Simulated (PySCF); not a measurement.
# A workflow on HCN (hydrogen cyanide), part 3 of 3

PySCF 2.14.0. The steps go on from the part before.

## 6. A single-point energy at CCSD(T)/pc-1 (sfX2C) (run 5)

job.py reads:

```python
# C#N
from pyscf import gto, scf, cc

mol = gto.M(
    atom='''
C    0.077668   0.015775  -0.011893
N    0.175795   1.141791   0.295246
H    1.209604   0.207981  -0.200545
''',
    charge=0,
    basis='pc-1',
    verbose=4,
    spin=0,
    max_memory=1860,
)

hf = scf.RHF(mol)
hf = hf.sfx2c1e()
hf.kernel()

mycc = cc.CCSD(hf, frozen=2)
mycc.kernel()
e_t = mycc.ccsd_t()
etot = mycc.e_tot + e_t
print('Final energy', etot)
hf.analyze()
```

Command:

```bash
$ OMP_NUM_THREADS=1 python job.py
```

Log:

```text
PySCF version 2.14.0

[INPUT] num. atoms = 3
[INPUT] num. electrons = 14
[INPUT] charge = 0
[INPUT] spin (= nelec alpha-beta = 2S) = 0
[INPUT] symmetry False subgroup None
[INPUT] Mole.unit = angstrom
[INPUT] Symbol           X                Y                Z      unit          X                Y                Z       unit  Magmom
[INPUT]  1 C      0.077668000000   0.015775000000  -0.011893000000 AA    0.146771248643   0.029810429615  -0.022474512799 Bohr   0.0
[INPUT]  2 N      0.175795000000   1.141791000000   0.295246000000 AA    0.332204404068   2.157672281493   0.557934079373 Bohr   0.0
[INPUT]  3 H      1.209604000000   0.207981000000  -0.200545000000 AA    2.285820279178   0.393027129113  -0.378975125651 Bohr   0.0

nuclear repulsion = 24.2093598838293
number of shells = 8
number of NR pGTOs = 55
number of NR cGTOs = 33
basis = pc-1
ecp = {}

******** <class 'pyscf.x2c.sfx2c1e.sfX2C1eRHF'> ********
method = sfX2C1eRHF
initial guess = minao
damping factor = 0
level_shift factor = 0
DIIS = <class 'pyscf.scf.diis.CDIIS'>
diis_start_cycle = 1
diis_space = 8
diis_damp = 0
SCF conv_tol = 1e-09
SCF conv_tol_grad = None
SCF max_cycles = 50
direct_scf = True
direct_scf_tol = 1e-13

******** <class 'pyscf.x2c.sfx2c1e.SpinFreeX2CHelper'> ********
approx = 1e
xuncontract = 1
Set gradient conv threshold to 3.16228e-05
Initial guess from minao.
init E= -92.9521812139196
  HOMO = -0.296192635918398  LUMO = -0.00607526024023253  gap/eV = 7.89450
cycle= 1 E= -92.79394988803  delta_E= 0.158  |g|= 0.26  |ddm|= 1.79
  HOMO = -0.519684954449713  LUMO = 0.0667173390515186  gap/eV = 15.95682
cycle= 2 E= -92.8147919774706  delta_E= -0.0208  |g|= 0.115  |ddm|= 0.301
  HOMO = -0.494180276929415  LUMO = 0.0821146480403478  gap/eV = 15.68178
cycle= 3 E= -92.8177587986865  delta_E= -0.00297  |g|= 0.0495  |ddm|= 0.103
  HOMO = -0.49504035744183  LUMO = 0.0915634241913064  gap/eV = 15.96230
cycle= 4 E= -92.8186714120354  delta_E= -0.000913  |g|= 0.0196  |ddm|= 0.0492
  HOMO = -0.497092839842318  LUMO = 0.090363483225703  gap/eV = 15.98550
cycle= 5 E= -92.8189253815585  delta_E= -0.000254  |g|= 0.00759  |ddm|= 0.0272
  HOMO = -0.496297676544689  LUMO = 0.0914469708875516  gap/eV = 15.99335
cycle= 6 E= -92.8190190830092  delta_E= -9.37e-05  |g|= 0.00251  |ddm|= 0.023
  HOMO = -0.496618179680471  LUMO = 0.0916481424794835  gap/eV = 16.00754
cycle= 7 E= -92.8190289193376  delta_E= -9.84e-06  |g|= 0.000666  |ddm|= 0.00862
  HOMO = -0.496494815471446  LUMO = 0.091748503658462  gap/eV = 16.00692
cycle= 8 E= -92.819029318062  delta_E= -3.99e-07  |g|= 0.000201  |ddm|= 0.00168
  HOMO = -0.496514010906754  LUMO = 0.0917455460122811  gap/eV = 16.00736
cycle= 9 E= -92.8190293427525  delta_E= -2.47e-08  |g|= 3.7e-05  |ddm|= 0.000439
  HOMO = -0.496515317759837  LUMO = 0.0917438132649151  gap/eV = 16.00735
cycle= 10 E= -92.8190293439712  delta_E= -1.22e-09  |g|= 1.31e-05  |ddm|= 8.75e-05
  HOMO = -0.49651299101507  LUMO = 0.0917439361791614  gap/eV = 16.00729
cycle= 11 E= -92.8190293441747  delta_E= -2.03e-10  |g|= 3.61e-06  |ddm|= 3.49e-05
  HOMO = -0.496513321152045  LUMO = 0.0917434257055465  gap/eV = 16.00728
Extra cycle  E= -92.8190293441848  delta_E= -1.01e-11  |g|= 2.04e-06  |ddm|= 5.05e-06
converged SCF energy = -92.8190293441848

******** <class 'pyscf.cc.ccsd.CCSD'> ********
CC2 = 0
CCSD nocc = 5, nmo = 31
frozen orbitals 2
max_cycle = 50
direct = 0
conv_tol = 1e-07
conv_tol_normt = 1e-05
diis_space = 6
diis_start_cycle = 0
diis_start_energy_diff = 1e+09
Init t2, MP2 energy = -93.0993231529673  E_corr(MP2) -0.28029380878247
Init E_corr(CCSD) = -0.280293808784689
cycle = 1  E_corr(CCSD) = -0.279243500324106  dE = 0.00105030846  norm(t1,t2) = 0.0631186
cycle = 2  E_corr(CCSD) = -0.290968116438826  dE = -0.0117246161  norm(t1,t2) = 0.0238312
cycle = 3  E_corr(CCSD) = -0.291711247955013  dE = -0.000743131516  norm(t1,t2) = 0.0149721
cycle = 4  E_corr(CCSD) = -0.294766023647682  dE = -0.00305477569  norm(t1,t2) = 0.00830421
cycle = 5  E_corr(CCSD) = -0.294628749261171  dE = 0.000137274387  norm(t1,t2) = 0.0028832
cycle = 6  E_corr(CCSD) = -0.294467852280044  dE = 0.000160896981  norm(t1,t2) = 0.000892411
cycle = 7  E_corr(CCSD) = -0.294521832793025  dE = -5.3980513e-05  norm(t1,t2) = 0.000405151
cycle = 8  E_corr(CCSD) = -0.294515933938391  dE = 5.89885463e-06  norm(t1,t2) = 0.000111671
cycle = 9  E_corr(CCSD) = -0.294514485014443  dE = 1.44892395e-06  norm(t1,t2) = 4.35208e-05
cycle = 10  E_corr(CCSD) = -0.294513935428866  dE = 5.49585577e-07  norm(t1,t2) = 1.44122e-05
cycle = 11  E_corr(CCSD) = -0.294514144463102  dE = -2.09034236e-07  norm(t1,t2) = 4.96695e-06
cycle = 12  E_corr(CCSD) = -0.29451421834458  dE = -7.38814778e-08  norm(t1,t2) = 2.2054e-06
CCSD converged
E(CCSD) = -93.11354356252939  E_corr = -0.2945142183445798
CCSD(T) correction = -0.0128637513823714
Final energy -93.12640731391176
**** SCF Summaries ****
Total Energy =                         -92.819029344184813
Nuclear Repulsion Energy =              24.209359883829261
One-electron Energy =                 -172.811827445199924
Two-electron Energy =                   55.783438217185839
Two-electron Coulomb Energy =           67.773084024395757
DFT Exchange-Correlation Energy =      -11.989645807209918
HOMO-LUMO gap [eV] =                    16.007281417611335
**** MO energy ****
MO #1   energy= -15.6525420908358  occ= 2
MO #2   energy= -11.2883687949163  occ= 2
MO #3   energy= -1.31106202574044  occ= 2
MO #4   energy= -0.7177244537272   occ= 2
MO #5   energy= -0.622434528069823 occ= 2
MO #6   energy= -0.533831763485016 occ= 2
MO #7   energy= -0.496513321152045 occ= 2
MO #8   energy= 0.0917434257055465 occ= 0
MO #9   energy= 0.167329632698027  occ= 0
MO #10  energy= 0.174981452603762  occ= 0
MO #11  energy= 0.346467288597057  occ= 0
MO #12  energy= 0.551508679363735  occ= 0
MO #13  energy= 0.62663801020269   occ= 0
MO #14  energy= 0.662553545114275  occ= 0
MO #15  energy= 0.775737055685631  occ= 0
MO #16  energy= 0.919674390575324  occ= 0
MO #17  energy= 0.937595854876989  occ= 0
MO #18  energy= 0.990592395653689  occ= 0
MO #19  energy= 1.10637551166166   occ= 0
MO #20  energy= 1.57977762673118   occ= 0
MO #21  energy= 1.58837363872159   occ= 0
MO #22  energy= 1.73447247464509   occ= 0
MO #23  energy= 1.8634227079325    occ= 0
MO #24  energy= 2.0019502737775    occ= 0
MO #25  energy= 2.20586758204507   occ= 0
MO #26  energy= 2.29115115643284   occ= 0
MO #27  energy= 2.49762385737554   occ= 0
MO #28  energy= 2.56794335283794   occ= 0
MO #29  energy= 2.86516012348054   occ= 0
MO #30  energy= 2.99784491268963   occ= 0
MO #31  energy= 3.00419602390687   occ= 0
MO #32  energy= 3.23191812657688   occ= 0
MO #33  energy= 3.3485074637489    occ= 0
 ** Mulliken pop on meta-lowdin orthogonal AOs  **
 ** Mulliken pop  **
pop of  0 C 1s            1.99998
pop of  0 C 2s            1.37298
pop of  0 C 3s            0.01934
pop of  0 C 2px           0.83251
pop of  0 C 2py           1.13437
pop of  0 C 2pz           0.72784
pop of  0 C 3px           0.00469
pop of  0 C 3py           0.01479
pop of  0 C 3pz           0.00198
pop of  0 C 3dxy          0.00562
pop of  0 C 3dyz          0.00548
pop of  0 C 3dz^2         0.00351
pop of  0 C 3dxz          0.00061
pop of  0 C 3dx2-y2       0.00463
pop of  1 N 1s            1.99998
pop of  1 N 2s            1.58044
pop of  1 N 3s            0.01067
pop of  1 N 2px           0.72878
pop of  1 N 2py           1.49540
pop of  1 N 2pz           1.26970
pop of  1 N 3px           0.00232
pop of  1 N 3py           0.00205
pop of  1 N 3pz           0.00225
pop of  1 N 3dxy          0.00401
pop of  1 N 3dyz          0.00499
pop of  1 N 3dz^2         0.00247
pop of  1 N 3dxz          0.00053
pop of  1 N 3dx2-y2       0.00506
pop of  2 H 1s            0.73696
pop of  2 H 2s            0.02057
pop of  2 H 2px           0.00274
pop of  2 H 2py           0.00179
pop of  2 H 2pz           0.00096
 ** Mulliken atomic charges  **
charge of    0C =     -0.12833
charge of    1N =     -0.10865
charge of    2H =      0.23698
Dipole moment(X, Y, Z, Debye):  1.41363, -0.37582, -0.41519
```

It took 4.5 s on 1 thread of Intel Xeon at 2.50GHz (Skylake/Cascade Lake), shared host; peak memory 0.12 GiB.

## 7. The energy at CCSD(T)/pc-1 (sfX2C) (run 6)

input.py reads:

```python
# C#N
from pyscf import gto, cc

mol = gto.M(
    atom='C -0.005600 -0.024400 -0.005600; N 0.252000 1.061000 0.255200; H -0.246400 -1.036600 -0.249500',
    symmetry=True,
    charge=0,
    verbose=4,
    max_memory=1860,
    spin=0,
    basis='pc-1',
)

calc0 = mol.RHF()
calc0 = calc0.x2c()
calc0.kernel()

mycc = cc.CCSD(calc0, frozen=2)
mycc.kernel()
e_t = mycc.ccsd_t()
etot = mycc.e_tot + e_t
print('Final energy', etot)
calc0.analyze()
```

Command:

```bash
$ OMP_NUM_THREADS=1 python input.py
```

Log:

```text
PySCF version 2.14.0

[INPUT] num. atoms = 3
[INPUT] num. electrons = 14
[INPUT] charge = 0
[INPUT] spin (= nelec alpha-beta = 2S) = 0
[INPUT] symmetry True subgroup None
[INPUT] Mole.unit = angstrom
[INPUT] Symbol           X                Y                Z      unit          X                Y                Z       unit  Magmom
[INPUT]  1 C     -0.005600000000  -0.024400000000  -0.005600000000 AA   -0.010582466298  -0.046109317439  -0.010582466298 Bohr   0.0
[INPUT]  2 N      0.252000000000   1.061000000000   0.255200000000 AA    0.476210983390   2.004999418164   0.482258106989 Bohr   0.0
[INPUT]  3 H     -0.246400000000  -1.036600000000  -0.249500000000 AA   -0.465628517093  -1.958890100724  -0.471486668079 Bohr   0.0

nuclear repulsion = 24.0441685854016
point group symmetry = Coov
symmetry origin: [0.20031097 0.84281785 0.20291609]
symmetry axis x: [ 0.76848404 -0.02879373 -0.63922077]
symmetry axis y: [ 0.59901643 -0.31885828  0.73451257]
symmetry axis z: [-0.22497019 -0.94736493 -0.22778959]
num. orbitals of irrep A1 = 15
num. orbitals of irrep E1x = 7
num. orbitals of irrep E1y = 7
num. orbitals of irrep E2x = 2
num. orbitals of irrep E2y = 2
number of shells = 8
number of NR pGTOs = 55
number of NR cGTOs = 33
basis = pc-1
ecp = {}

******** <class 'pyscf.x2c.sfx2c1e.sfX2C1eSymAdaptedRHF'> ********
method = sfX2C1eSymAdaptedRHF
initial guess = minao
damping factor = 0
level_shift factor = 0
DIIS = <class 'pyscf.scf.diis.CDIIS'>
diis_start_cycle = 1
diis_space = 8
diis_damp = 0
SCF conv_tol = 1e-09
SCF conv_tol_grad = None
SCF max_cycles = 50
direct_scf = True
direct_scf_tol = 1e-13

******** <class 'pyscf.x2c.sfx2c1e.SpinFreeX2CHelper'> ********
approx = 1e
xuncontract = 1
Freeze 0 electrons in irreps []
    14 free electrons in irreps A1 E1x E1y E2x E2y
Set gradient conv threshold to 3.16228e-05
[... 1 set-up line as earlier in the session ...]
init E= -92.9673693194767
HOMO (E1y) = -0.398975373763571  LUMO (E1y) = 0.0880076873941085  gap/eV = 13.25148
cycle= 1 E= -92.841100850865  delta_E= 0.126  |g|= 0.417  |ddm|= 1.67
HOMO (E1y) = -0.505145205641469  LUMO (A1) = 0.114139141966115  gap/eV = 16.85159
cycle= 2 E= -92.8680809378817  delta_E= -0.027  |g|= 0.366  |ddm|= 0.514
HOMO (E1y) = -0.508794199096277  LUMO (A1) = 0.149525153437875  gap/eV = 17.91378
cycle= 3 E= -92.8956764944479  delta_E= -0.0276  |g|= 0.0396  |ddm|= 0.228
HOMO (E1y) = -0.496778759298019  LUMO (A1) = 0.158065536710895  gap/eV = 17.81922
cycle= 4 E= -92.8964416632466  delta_E= -0.000765  |g|= 0.0141  |ddm|= 0.0584
HOMO (E1y) = -0.501494613516356  LUMO (A1) = 0.158367275976701  gap/eV = 17.95576
cycle= 5 E= -92.8965209242522  delta_E= -7.93e-05  |g|= 0.0035  |ddm|= 0.0195
HOMO (E1y) = -0.500618741423696  LUMO (A1) = 0.158124567005676  gap/eV = 17.92532
cycle= 6 E= -92.896526910101  delta_E= -5.99e-06  |g|= 0.00102  |ddm|= 0.0062
HOMO (E1y) = -0.500695466882406  LUMO (A1) = 0.158186157422761  gap/eV = 17.92908
cycle= 7 E= -92.8965271899773  delta_E= -2.8e-07  |g|= 8.32e-05  |ddm|= 0.00124
HOMO (E1y) = -0.500694244523665  LUMO (A1) = 0.158196550999988  gap/eV = 17.92933
cycle= 8 E= -92.8965271918926  delta_E= -1.92e-09  |g|= 7.11e-06  |ddm|= 0.000118
HOMO (E1y) = -0.500695545561029  LUMO (A1) = 0.158196429621234  gap/eV = 17.92936
cycle= 9 E= -92.8965271919099  delta_E= -1.73e-11  |g|= 7.47e-07  |ddm|= 1.08e-05
HOMO (E1y) = -0.500695415382307  LUMO (A1) = 0.15819643429434  gap/eV = 17.92936
Extra cycle  E= -92.8965271919102  delta_E= -2.98e-13  |g|= 3.14e-07  |ddm|= 1.23e-06
converged SCF energy = -92.8965271919102

******** <class 'pyscf.cc.ccsd.CCSD'> ********
CC2 = 0
CCSD nocc = 5, nmo = 31
frozen orbitals 2
max_cycle = 50
direct = 0
conv_tol = 1e-07
conv_tol_normt = 1e-05
diis_space = 6
diis_start_cycle = 0
diis_start_energy_diff = 1e+09
Init t2, MP2 energy = -93.1828039265923  E_corr(MP2) -0.286276734682149
Init E_corr(CCSD) = -0.286277480276661
cycle = 1  E_corr(CCSD) = -0.280802173447364  dE = 0.00547530683  norm(t1,t2) = 0.0487876
cycle = 2  E_corr(CCSD) = -0.291669191586815  dE = -0.0108670181  norm(t1,t2) = 0.0186715
cycle = 3  E_corr(CCSD) = -0.292105777189521  dE = -0.000436585603  norm(t1,t2) = 0.00740181
cycle = 4  E_corr(CCSD) = -0.293668525407104  dE = -0.00156274822  norm(t1,t2) = 0.00366008
cycle = 5  E_corr(CCSD) = -0.293757425192906  dE = -8.88997858e-05  norm(t1,t2) = 0.000839725
cycle = 6  E_corr(CCSD) = -0.293694768958852  dE = 6.26562341e-05  norm(t1,t2) = 0.000242727
cycle = 7  E_corr(CCSD) = -0.29370358866537  dE = -8.81970652e-06  norm(t1,t2) = 4.99628e-05
cycle = 8  E_corr(CCSD) = -0.293704822530409  dE = -1.23386504e-06  norm(t1,t2) = 9.36987e-06
cycle = 9  E_corr(CCSD) = -0.293704567851567  dE = 2.54678843e-07  norm(t1,t2) = 3.29985e-06
cycle = 10  E_corr(CCSD) = -0.293704482045595  dE = 8.58059716e-08  norm(t1,t2) = 1.10453e-06
CCSD converged
E(CCSD) = -93.19023167395579  E_corr = -0.2937044820455951
CCSD(T) correction = -0.0117686164785619
Final energy -93.20200029043436
**** SCF Summaries ****
Total Energy =                         -92.896527191910195
Nuclear Repulsion Energy =              24.044168585401561
One-electron Energy =                 -172.795594190230730
Two-electron Energy =                   55.854898412918963
Two-electron Coulomb Energy =           67.884138805626648
DFT Exchange-Correlation Energy =      -12.029240392707685
HOMO-LUMO gap [eV] =                    17.929360466983052
Wave-function symmetry id = 0
occupancy for each irrep:     A1  E1x  E1y  E2x  E2y
                               5    1    1    0    0
**** MO energy ****
MO #1 (A1 #1), energy= -15.6011108229383 occ= 2
MO #2 (A1 #2), energy= -11.2939795620823 occ= 2
MO #3 (A1 #3), energy= -1.24883031026004 occ= 2
MO #4 (A1 #4), energy= -0.813837039620897 occ= 2
MO #5 (A1 #5), energy= -0.58374975106933 occ= 2
MO #6 (E1x #1), energy= -0.500695415382307 occ= 2
MO #7 (E1y #1), energy= -0.500695415382307 occ= 2
MO #8 (A1 #6), energy= 0.15819643429434 occ= 0
MO #9 (E1x #2), energy= 0.17446852792557 occ= 0
MO #10 (E1y #2), energy= 0.17446852792557 occ= 0
MO #11 (A1 #7), energy= 0.31482266893158 occ= 0
MO #12 (E1x #3), energy= 0.6105384038079 occ= 0
MO #13 (E1y #3), energy= 0.6105384038079 occ= 0
MO #14 (A1 #8), energy= 0.701244438798958 occ= 0
MO #15 (A1 #9), energy= 0.796569158814632 occ= 0
MO #16 (A1 #10), energy= 0.954332707316869 occ= 0
MO #17 (E1x #4), energy= 0.9815513833464 occ= 0
MO #18 (E1y #4), energy= 0.9815513833464 occ= 0
MO #19 (A1 #11), energy= 1.34605737946703 occ= 0
MO #20 (E1x #5), energy= 1.69236589832316 occ= 0
MO #21 (E1y #5), energy= 1.69236589832316 occ= 0
MO #22 (A1 #12), energy= 1.77158064984378 occ= 0
MO #23 (E2x #1), energy= 1.83093752061767 occ= 0
MO #24 (E2y #1), energy= 1.83093752061767 occ= 0
MO #25 (E1x #6), energy= 2.36774338437277 occ= 0
MO #26 (E1y #6), energy= 2.36774338437277 occ= 0
MO #27 (E2x #2), energy= 2.40404073922219 occ= 0
MO #28 (E2y #2), energy= 2.40404073922219 occ= 0
MO #29 (A1 #13), energy= 2.68319815774202 occ= 0
MO #30 (E1x #7), energy= 3.23590058693995 occ= 0
MO #31 (E1y #7), energy= 3.23590058693995 occ= 0
MO #32 (A1 #14), energy= 3.28755541266596 occ= 0
MO #33 (A1 #15), energy= 4.10304145577463 occ= 0
 ** Mulliken pop on meta-lowdin orthogonal AOs  **
 ** Mulliken pop  **
pop of  0 C 1s            1.99998
pop of  0 C 2s            0.97505
pop of  0 C 3s            0.01437
pop of  0 C 2px           0.94260
pop of  0 C 2py           1.07138
pop of  0 C 2pz           0.94280
pop of  0 C 3px           0.00118
pop of  0 C 3py           0.01964
pop of  0 C 3pz           0.00121
pop of  0 C 3dxy          0.00321
pop of  0 C 3dyz          0.00321
pop of  0 C 3dz^2         0.00124
pop of  0 C 3dxz          0.00035
pop of  0 C 3dx2-y2       0.00300
pop of  1 N 1s            1.99998
pop of  1 N 2s            1.55420
pop of  1 N 3s            0.01365
pop of  1 N 2px           1.07881
pop of  1 N 2py           1.44823
pop of  1 N 2pz           1.07936
pop of  1 N 3px           0.00074
pop of  1 N 3py           0.00217
pop of  1 N 3pz           0.00075
pop of  1 N 3dxy          0.00429
pop of  1 N 3dyz          0.00430
pop of  1 N 3dz^2         0.00205
pop of  1 N 3dxz          0.00045
pop of  1 N 3dx2-y2       0.00529
pop of  2 H 1s            0.80506
pop of  2 H 2s            0.01901
pop of  2 H 2px           0.00016
pop of  2 H 2py           0.00217
pop of  2 H 2pz           0.00016
 ** Mulliken atomic charges  **
charge of    0C =      0.02080
charge of    1N =     -0.19424
charge of    2H =      0.17345
Dipole moment(X, Y, Z, Debye): -0.75329, -3.17209, -0.76273
```

Run time: 4.8 s. Hardware: 1 thread of Intel Xeon at 2.50GHz (Skylake/Cascade Lake), shared host; peak memory 0.12 GiB.

## 8. Outcome

The summary covers parts 1 to 3.

```
                                                        quantity                   value
         run 1, HF-D3(0)/aug-cc-pVDZ-DK: total energy at the end            -92.85643 Eh
                   run 1, HF-D3(0)/aug-cc-pVDZ-DK: dipole moment                  1.40 D
                     run 1, HF-D3(0)/aug-cc-pVDZ-DK: HOMO energy               -13.50 eV
                     run 1, HF-D3(0)/aug-cc-pVDZ-DK: LUMO energy                 0.99 eV
                   run 1, HF-D3(0)/aug-cc-pVDZ-DK: HOMO–LUMO gap                14.49 eV
               run 1, HF-D3(0)/aug-cc-pVDZ-DK: dispersion energy            -0.02 kJ/mol
      run 2, HF-D3(0)/aug-cc-pVDZ-DK: lowest harmonic wavenumber  1178i cm⁻¹ (imaginary)
     run 2, HF-D3(0)/aug-cc-pVDZ-DK: highest harmonic wavenumber               2843 cm⁻¹
      run 3, HF-D3(0)/aug-cc-pVDZ-DK: energy at the saddle point            -92.85643 Eh
                    run 4, HF-D3(0)/aug-cc-pVDZ-DK: total energy            -92.93186 Eh
                   run 4, HF-D3(0)/aug-cc-pVDZ-DK: dipole moment                  3.29 D
                     run 4, HF-D3(0)/aug-cc-pVDZ-DK: HOMO energy               -13.58 eV
                     run 4, HF-D3(0)/aug-cc-pVDZ-DK: LUMO energy                 0.79 eV
                   run 4, HF-D3(0)/aug-cc-pVDZ-DK: HOMO–LUMO gap                14.36 eV
               run 4, HF-D3(0)/aug-cc-pVDZ-DK: dispersion energy            -0.39 kJ/mol
                               run 5, CCSD(T)/pc-1: total energy            -93.12641 Eh
       run 5, CCSD(T)/pc-1: dipole moment (Hartree–Fock density)                  1.52 D
        run 5, CCSD(T)/pc-1: HOMO energy (Hartree–Fock orbitals)               -13.51 eV
        run 5, CCSD(T)/pc-1: LUMO energy (Hartree–Fock orbitals)                 2.50 eV
      run 5, CCSD(T)/pc-1: HOMO–LUMO gap (Hartree–Fock orbitals)                16.01 eV
run 5, CCSD(T)/pc-1: correlation energy (2 core orbitals frozen)              -307.4 mEh
                             run 5, CCSD(T)/pc-1: (T) correction              -12.86 mEh
                              run 5, CCSD(T)/pc-1: T1 diagnostic                   0.031
                               run 6, CCSD(T)/pc-1: total energy            -93.20200 Eh
       run 6, CCSD(T)/pc-1: dipole moment (Hartree–Fock density)                  3.35 D
        run 6, CCSD(T)/pc-1: HOMO energy (Hartree–Fock orbitals)               -13.62 eV
```

**Reading.** Mulliken charges (run 1, HF-D3(0)/aug-cc-pVDZ-DK) run from -0.25 on N2 to +0.24 on H3; in a basis this large or diffuse they mean little. 1 mode is imaginary (lowest 1178i cm⁻¹): a first-order saddle point. Mulliken charges (run 4, HF-D3(0)/aug-cc-pVDZ-DK) run from -0.41 on N2 to +0.34 on C1; in a basis this large or diffuse they mean little. At HF-D3(0)/aug-cc-pVDZ-DK: Experiment gives 2.98 D for the dipole moment (NIST CCCBDB), so the computed value is 0.31 D (10 %) too high. The T1 diagnostic (run 5, CCSD(T)/pc-1) of 0.031 is above the customary mark for such species, so a single reference may not serve. The triples (run 5, CCSD(T)/pc-1) make up 4.2 % of the correlation energy.
